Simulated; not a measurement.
**SiPHO (singlet): PBE, r2SCAN, PBE0, B3LYP, r2SCAN0, wB97M-V, B2PLYP, RPA-PBE over vertical spin and charge gaps and displaced geometries, cc-pVDZ**

Aim: run SiPHO (singlet) with these functionals over vertical spin and charge gaps and displaced geometries, and hold them against the top wave-function level at the same points.

Computed with an electronic-structure code, Gaussian basis. Level: cc-pVDZ, all electrons in the functionals, frozen cores in the correlation of double hybrids and RPA.

To be run: PBE, r2SCAN, PBE0, B3LYP, r2SCAN0, wB97M-V, B2PLYP, RPA-PBE, at charge 0, singlet; charge 1, doublet; displaced geometry v1; displaced geometry v2 (not every functional at every point).

12 further runs of the same task are left out: 5 that didn't finish, 7 set aside as unsound or not needed.

### 1 What is computed

The geometry is a PBE0/def2-TZVP stationary point (not a proven minimum).

4 atoms, charge 0, spin multiplicity 1.

Atoms are counted from 1 here; the program's logs count them from 0.

Bond lengths: O1–Si2 1.509 Å, Si2–P3 2.055 Å, P3–H4 1.440 Å. Angles: O1–Si2–P3 179.0°, Si2–P3–H4 79.0°.

No dispersion term is added; wB97M-V holds VV10 nonlocal correlation. B3LYP takes the VWN-RPA correlation.

The geometry shown and the zero of energy belong to the point charge 0, singlet. The yardstick, RCCSD(T), and other wave-function levels (R restricted, U unrestricted, valence and pair active spaces) come from earlier runs.

### 2 PBE, charge 0, singlet

The input, in.yaml:

```yaml
crystal:
  periodic: [false, false, false]
  atoms:
    - {symbol: O, position_ang: [0.000000, 0.022826, 2.051961]}
    - {symbol: Si, position_ang: [0.000000, 0.003412, 0.542956]}
    - {symbol: P, position_ang: [0.000000, -0.059190, -1.510661]}
    - {symbol: H, position_ang: [0.000000, 1.361496, -1.278322]}
basis:
  gaussian: {orbitals: cc-pVDZ}
hamiltonian: {xc: {name: PBE}}
output: {orbitals: {seedname: orbitals}}
```

Started as:

```console
> dft run in.yaml --threads 1 --pin off --events-out ev --progress --plain --max-ram 2393MiB
```

Log, shortened:

```text
Functional definition: PBE
  name "PBE"
  cite "Perdew, Burke & Ernzerhof, Phys. Rev. Lett. 77, 3865 (1996) doi:10.1103/PhysRevLett.77.3865"
  parent pbe
[...]
693 factors; their error is unknown
[...]
mean field -19218.45470966 eV, -706.2651838435 hartree, gradient 9.7e-6 eV, S^2 0.000000; 0 other end points of the search recorded, 0 dependent functions left out
reference -19218.45473649 eV, -706.2651848294 hartree; 19, 19 occupied and 36, 36 virtual orbitals, 693 factors
Total energy: -19218.45473649 eV, -706.2651848294 hartree
```

It took 3.3 s on 1 thread of Intel Xeon at 2.50GHz, shared host.

### 3 PBE, charge 1, doublet

Changes to in.yaml since step 2:

```diff
@@ -9,2 +9,4 @@
   gaussian: {orbitals: cc-pVDZ}
+total_charge: 1
+magnetization: {spin_polarized: true, initial_magnetization: 1}
 hamiltonian: {xc: {name: PBE}}
```

Launched as before.

Log, shortened:

```text
Functional definition: PBE
  name "PBE"
  cite "Perdew, Burke & Ernzerhof, Phys. Rev. Lett. 77, 3865 (1996) doi:10.1103/PhysRevLett.77.3865"
  parent pbe
[...]
693 factors; their error is unknown
[...]
mean field -19209.15711830 eV, -705.9235036632 hartree, gradient 1.6e-5 eV, S^2 0.754851; 3 other end points of the search recorded, 0 dependent functions left out
reference -19209.15714618 eV, -705.9235046878 hartree; 19, 18 occupied and 36, 37 virtual orbitals, 693 factors
Total energy: -19209.15714618 eV, -705.9235046878 hartree
```

It took 11 s on 1 thread of Intel Xeon at 2.50GHz, shared host.

From the report: ⟨S²⟩ of the determinant 0.755 (pure doublet: 0.75).

From charge 0, singlet: +9.298 eV.

### 4 PBE, displaced geometry v1

The input, in.yaml:

```yaml
crystal:
  periodic: [false, false, false]
  atoms:
    - {symbol: O, position_ang: [-0.018146, 0.011469, 2.078290]}
    - {symbol: Si, position_ang: [-0.018980, -0.024087, 0.558132]}
    - {symbol: P, position_ang: [0.028984, -0.027379, -1.538099]}
    - {symbol: H, position_ang: [-0.073792, 1.330492, -1.275957]}
basis:
  gaussian: {orbitals: cc-pVDZ}
hamiltonian: {xc: {name: PBE}}
output: {orbitals: {seedname: orbitals}}
```

Same command.

Log, shortened:

```text
Functional definition: PBE
  name "PBE"
  cite "Perdew, Burke & Ernzerhof, Phys. Rev. Lett. 77, 3865 (1996) doi:10.1103/PhysRevLett.77.3865"
  parent pbe
[...]
693 factors; their error is unknown
[...]
mean field -19218.44020953 eV, -706.2646509735 hartree, gradient 3.5e-5 eV, S^2 0.000000; 0 other end points of the search recorded, 0 dependent functions left out
reference -19218.44023626 eV, -706.2646519560 hartree; 19, 19 occupied and 36, 36 virtual orbitals, 693 factors
Total energy: -19218.44023626 eV, -706.2646519560 hartree
```

It took 3.2 s on 1 thread of Intel Xeon at 2.50GHz, shared host.

From charge 0, singlet: +0.015 eV.

### 5 PBE, displaced geometry v2

The input, in.yaml:

```yaml
crystal:
  periodic: [false, false, false]
  atoms:
    - {symbol: O, position_ang: [0.096880, 0.030578, 2.046004]}
    - {symbol: Si, position_ang: [-0.067994, 0.019538, 0.548592]}
    - {symbol: P, position_ang: [0.008626, -0.075488, -1.513205]}
    - {symbol: H, position_ang: [0.091735, 1.289929, -1.262652]}
basis:
  gaussian: {orbitals: cc-pVDZ}
hamiltonian: {xc: {name: PBE}}
output: {orbitals: {seedname: orbitals}}
```

Same command.

Log, shortened:

```text
Functional definition: PBE
  name "PBE"
  cite "Perdew, Burke & Ernzerhof, Phys. Rev. Lett. 77, 3865 (1996) doi:10.1103/PhysRevLett.77.3865"
  parent pbe
[...]
693 factors; their error is unknown
[...]
mean field -19218.37447747 eV, -706.2622353650 hartree, gradient 3.8e-5 eV, S^2 0.000000; 0 other end points of the search recorded, 0 dependent functions left out
reference -19218.37450470 eV, -706.2622363657 hartree; 19, 19 occupied and 36, 36 virtual orbitals, 693 factors
Total energy: -19218.37450470 eV, -706.2622363657 hartree
```

Run time: 3.5 s. Hardware: 1 thread of Intel Xeon at 2.50GHz, shared host.

From charge 0, singlet: +0.080 eV.

### 6 r2SCAN, charge 0, singlet

The input, in.yaml:

```yaml
crystal:
  periodic: [false, false, false]
  atoms:
    - {symbol: O, position_ang: [0.000000, 0.022826, 2.051961]}
    - {symbol: Si, position_ang: [0.000000, 0.003412, 0.542956]}
    - {symbol: P, position_ang: [0.000000, -0.059190, -1.510661]}
    - {symbol: H, position_ang: [0.000000, 1.361496, -1.278322]}
basis:
  gaussian: {orbitals: cc-pVDZ}
hamiltonian: {xc: {name: r2SCAN}}
output: {forces: true}
```

Same command.

Log, shortened:

```text
Functional definition: r2SCAN
  name "r2SCAN"
  cite "Furness, Kaplan, Ning, Perdew & Sun, J. Phys. Chem. Lett. 11, 8208 (2020) doi:10.1021/acs.jpclett.0c02405"
  cite "Furness, Kaplan, Ning, Perdew & Sun, J. Phys. Chem. Lett. 11, 9248 (2020) doi:10.1021/acs.jpclett.0c03077"
  parent r2scan
[...]
693 factors; their error is unknown
[...]
Total energy: -19226.32786759 eV, -706.5545170607 hartree
Atom 0 at     0.000000     0.022826     2.051961 Å, force    -0.000000     0.021468     2.114598 eV/Å
Atom 1 at     0.000000     0.003412     0.542956 Å, force     0.000000    -0.032003    -1.661442 eV/Å
Atom 2 at     0.000000    -0.059190    -1.510661 Å, force    -0.000000    -0.250454    -0.454550 eV/Å
Atom 3 at     0.000000     1.361496    -1.278322 Å, force     0.000000     0.260988     0.001393 eV/Å
Dipole moment:     0.000000     0.097949    -0.348512 e Å
```

Wall time 7.5 s (1 thread of Intel Xeon at 2.50GHz, shared host).

### 7 r2SCAN, charge 1, doublet

Changes to in.yaml since step 6:

```diff
@@ -9,3 +9,4 @@
   gaussian: {orbitals: cc-pVDZ}
+total_charge: 1
+magnetization: {spin_polarized: true, initial_magnetization: 1}
 hamiltonian: {xc: {name: r2SCAN}}
-output: {forces: true}
```

Launched as before.

Log, shortened:

```text
Functional definition: r2SCAN
  name "r2SCAN"
  cite "Furness, Kaplan, Ning, Perdew & Sun, J. Phys. Chem. Lett. 11, 8208 (2020) doi:10.1021/acs.jpclett.0c02405"
  cite "Furness, Kaplan, Ning, Perdew & Sun, J. Phys. Chem. Lett. 11, 9248 (2020) doi:10.1021/acs.jpclett.0c03077"
  parent r2scan
[...]
693 factors; their error is unknown
[...]
mean field -19216.93935717 eV, -706.2094956665 hartree, gradient 7.3e-5 eV, S^2 0.761075; 0 other end points of the search recorded, 0 dependent functions left out
reference -19216.93936629 eV, -706.2094960018 hartree; 19, 18 occupied and 36, 37 virtual orbitals, 693 factors
Total energy: -19216.93936629 eV, -706.2094960018 hartree
```

Wall time 11 s (1 thread of Intel Xeon at 2.50GHz, shared host).

From the report: ⟨S²⟩ of the determinant 0.761 (pure doublet: 0.75).

From charge 0, singlet: +9.389 eV.

### 8 r2SCAN, displaced geometry v1

The input, in.yaml:

```yaml
crystal:
  periodic: [false, false, false]
  atoms:
    - {symbol: O, position_ang: [-0.018146, 0.011469, 2.078290]}
    - {symbol: Si, position_ang: [-0.018980, -0.024087, 0.558132]}
    - {symbol: P, position_ang: [0.028984, -0.027379, -1.538099]}
    - {symbol: H, position_ang: [-0.073792, 1.330492, -1.275957]}
basis:
  gaussian: {orbitals: cc-pVDZ}
hamiltonian: {xc: {name: r2SCAN}}
```

The command is unchanged.

Log, shortened:

```text
Functional definition: r2SCAN
  name "r2SCAN"
  cite "Furness, Kaplan, Ning, Perdew & Sun, J. Phys. Chem. Lett. 11, 8208 (2020) doi:10.1021/acs.jpclett.0c02405"
  cite "Furness, Kaplan, Ning, Perdew & Sun, J. Phys. Chem. Lett. 11, 9248 (2020) doi:10.1021/acs.jpclett.0c03077"
  parent r2scan
[...]
693 factors; their error is unknown
[...]
mean field -19226.30198461 eV, -706.5535658789 hartree, gradient 1.7e-5 eV, S^2 0.000000; 0 other end points of the search recorded, 0 dependent functions left out
reference -19226.30199200 eV, -706.5535661504 hartree; 19, 19 occupied and 36, 36 virtual orbitals, 693 factors
Total energy: -19226.30199200 eV, -706.5535661504 hartree
```

Wall time 6.5 s (1 thread of Intel Xeon at 2.50GHz, shared host).

From charge 0, singlet: +0.026 eV.

### 9 r2SCAN, displaced geometry v2

The input, in.yaml:

```yaml
crystal:
  periodic: [false, false, false]
  atoms:
    - {symbol: O, position_ang: [0.096880, 0.030578, 2.046004]}
    - {symbol: Si, position_ang: [-0.067994, 0.019538, 0.548592]}
    - {symbol: P, position_ang: [0.008626, -0.075488, -1.513205]}
    - {symbol: H, position_ang: [0.091735, 1.289929, -1.262652]}
basis:
  gaussian: {orbitals: cc-pVDZ}
hamiltonian: {xc: {name: r2SCAN}}
output: {forces: true}
```

Launched as before.

Log, shortened:

```text
Functional definition: r2SCAN
  name "r2SCAN"
  cite "Furness, Kaplan, Ning, Perdew & Sun, J. Phys. Chem. Lett. 11, 8208 (2020) doi:10.1021/acs.jpclett.0c02405"
  cite "Furness, Kaplan, Ning, Perdew & Sun, J. Phys. Chem. Lett. 11, 9248 (2020) doi:10.1021/acs.jpclett.0c03077"
  parent r2scan
[...]
693 factors; their error is unknown
[...]
Total energy: -19226.25543473 eV, -706.5518552024 hartree
Atom 0 at     0.096880     0.030578     2.046004 Å, force     0.033453     0.069869     2.319394 eV/Å
Atom 1 at    -0.067994     0.019538     0.548592 Å, force     0.109911    -0.220213    -2.064422 eV/Å
Atom 2 at     0.008626    -0.075488    -1.513205 Å, force    -0.236533    -1.271510    -0.328986 eV/Å
Atom 3 at     0.091735     1.289929    -1.262652 Å, force     0.093170     1.421854     0.074014 eV/Å
Dipole moment:    -0.058942     0.109409    -0.344314 e Å
```

Wall time 7.5 s (1 thread of Intel Xeon at 2.50GHz, shared host).

From charge 0, singlet: +0.072 eV.

### 10 PBE0, charge 0, singlet

The input, in.yaml:

```yaml
crystal:
  periodic: [false, false, false]
  atoms:
    - {symbol: O, position_ang: [0.000000, 0.022826, 2.051961]}
    - {symbol: Si, position_ang: [0.000000, 0.003412, 0.542956]}
    - {symbol: P, position_ang: [0.000000, -0.059190, -1.510661]}
    - {symbol: H, position_ang: [0.000000, 1.361496, -1.278322]}
basis:
  gaussian: {orbitals: cc-pVDZ}
hamiltonian: {xc: {name: PBE0}}
output: {forces: true, orbitals: {seedname: orbitals}}
```

Same command.

Log, shortened:

```text
Functional definition: PBE0
  name "PBE0"
  cite "Adamo & Barone, J. Chem. Phys. 110, 6158 (1999) doi:10.1063/1.478522"
  cite "Perdew, Burke & Ernzerhof, Phys. Rev. Lett. 77, 3865 (1996) doi:10.1103/PhysRevLett.77.3865"
  parent pbe
[...]
551 factors; integrals over basis functions are off by at most 1.2e-3 eV
[...]
Total energy: -19219.62421303 eV, -706.3081622998 hartree
Atom 0 at     0.000000     0.022826     2.051961 Å, force     0.000000     0.028533     1.675849 eV/Å
Atom 1 at     0.000000     0.003412     0.542956 Å, force    -0.000000    -0.055793    -1.297698 eV/Å
Atom 2 at     0.000000    -0.059190    -1.510661 Å, force     0.000000    -0.232117    -0.371910 eV/Å
Atom 3 at     0.000000     1.361496    -1.278322 Å, force    -0.000000     0.259376    -0.006242 eV/Å
Dipole moment:     0.000000     0.094846    -0.368944 e Å
```

Wall time 6 s (1 thread of Intel Xeon at 2.50GHz, shared host).

Orbitals, density, ELF and potential are computed afterwards from the orbital file.

Frontier orbitals at PBE0/cc-pVDZ, with the share of their density that lies nearest to each atom:

```tsv
orbital	energy (eV)	lies on
HOMO-1	-9.46	O1 43 %; P3 39 %; Si2 10 %
HOMO	-7.13	P3 64 %; Si2 17 %; O1 10 %
LUMO	-2.08	Si2 43 %; P3 31 %; O1 19 %
```

ELF in a plane through or near 4 of the atoms.

Values, 10 rows by 14 columns:
```
0.00 0.00 0.00 0.00 0.01 0.00 0.00 0.00 0.00 0.00 0.00 0.00 0.00 0.00
0.00 0.00 0.01 0.11 0.32 0.26 0.06 0.02 0.01 0.01 0.00 0.00 0.00 0.00
0.00 0.00 0.12 0.54 0.84 0.75 0.31 0.13 0.10 0.08 0.02 0.00 0.00 0.00
0.00 0.01 0.31 0.83 0.77 0.13 0.68 0.68 0.33 0.52 0.35 0.17 0.00 0.00
0.00 0.01 0.21 0.68 0.26 0.86 0.64 0.30 0.40 0.67 0.80 0.63 0.08 0.00
0.00 0.00 0.05 0.27 0.85 0.83 0.56 0.16 0.19 0.78 0.38 0.81 0.12 0.00
0.00 0.00 0.02 0.34 0.98 1.00 0.45 0.41 0.54 0.72 0.82 0.61 0.06 0.00
0.00 0.00 0.01 0.26 0.95 0.96 0.22 0.11 0.21 0.26 0.31 0.12 0.00 0.00
0.00 0.00 0.00 0.00 0.15 0.13 0.01 0.01 0.01 0.01 0.00 0.00 0.00 0.00
0.00 0.00 0.00 0.00 0.00 0.00 0.00 0.00 0.00 0.00 0.00 0.00 0.00 0.00
```
The map spans 9.4 Å across and 6.7 Å up, centred on the molecule. Atoms in the plane (x, y in Å): O1 (2.1, -0.1), Si2 (0.6, 0.2), P3 (-1.4, 0.7), H4 (-1.4, -0.8).

log10 of the density (e/Å³) in the same plane.

Values, 10 rows by 14 columns:
```
-4.0 -4.0 -4.0 -3.5 -3.0 -3.0 -3.2 -3.5 -3.7 -3.8 -4.0 -4.0 -4.0 -4.0
-4.0 -4.0 -3.0 -2.4 -1.9 -1.8 -2.1 -2.4 -2.7 -2.9 -3.5 -4.0 -4.0 -4.0
-3.9 -3.5 -2.3 -1.7 -1.0 -0.9 -1.2 -1.6 -1.9 -2.1 -2.5 -3.2 -4.0 -4.0
-3.8 -3.0 -1.9 -1.1 -0.2 -0.1 -0.4 -0.6 -0.8 -0.9 -1.2 -1.8 -3.1 -4.0
-4.0 -3.0 -1.9 -0.9  0.0  1.6 -0.1  0.3  0.7 -0.1  0.1 -0.7 -2.1 -4.0
-4.0 -3.2 -2.1 -1.3 -0.3  0.0 -0.4  0.1  0.2  0.4  1.3 -0.4 -1.9 -3.8
-4.0 -3.6 -2.5 -1.6 -0.5  0.0 -0.8 -0.8 -0.6 -0.3  0.1 -0.8 -2.2 -4.0
-4.0 -4.0 -3.0 -2.3 -1.4 -1.1 -1.6 -1.8 -1.6 -1.5 -1.5 -2.0 -3.4 -4.0
-4.0 -4.0 -3.9 -3.2 -2.6 -2.5 -2.7 -2.8 -2.8 -2.9 -3.1 -3.7 -4.0 -4.0
-4.0 -4.0 -4.0 -4.0 -3.9 -3.8 -3.8 -3.9 -4.0 -4.0 -4.0 -4.0 -4.0 -4.0
```
The map spans 9.4 Å across and 6.7 Å up, centred on the molecule. Atoms in the plane (x, y in Å): O1 (2.1, -0.1), Si2 (0.6, 0.2), P3 (-1.4, 0.7), H4 (-1.4, -0.8).

On the surface of density 0.002 e/bohr³ the electrostatic potential runs from -1.47 V near O1 to 2.17 V near Si2.

### 11 PBE0, charge 1, doublet

Changes to in.yaml since step 10:

```diff
@@ -9,3 +9,5 @@
   gaussian: {orbitals: cc-pVDZ}
+total_charge: 1
+magnetization: {spin_polarized: true, initial_magnetization: 1}
 hamiltonian: {xc: {name: PBE0}}
-output: {forces: true, orbitals: {seedname: orbitals}}
+output: {orbitals: {seedname: orbitals}}
```

The command is unchanged.

Log, shortened:

```text
Functional definition: PBE0
  name "PBE0"
  cite "Adamo & Barone, J. Chem. Phys. 110, 6158 (1999) doi:10.1063/1.478522"
  cite "Perdew, Burke & Ernzerhof, Phys. Rev. Lett. 77, 3865 (1996) doi:10.1103/PhysRevLett.77.3865"
  parent pbe
[...]
549 factors; integrals over basis functions are off by at most 1.2e-3 eV
[...]
mean field -19210.22127101 eV, -705.9626105540 hartree, gradient 3.4e-5 eV, S^2 0.759176; 0 other end points of the search recorded, 0 dependent functions left out
reference -19210.22129192 eV, -705.9626113226 hartree; 19, 18 occupied and 36, 37 virtual orbitals, 549 factors
Total energy: -19210.22129192 eV, -705.9626113226 hartree
```

Run time: 7.5 s. Hardware: 1 thread of Intel Xeon at 2.50GHz, shared host.

From the report: ⟨S²⟩ of the determinant 0.759 (pure doublet: 0.75).

From charge 0, singlet: +9.403 eV.

[end of part 1 of 3]
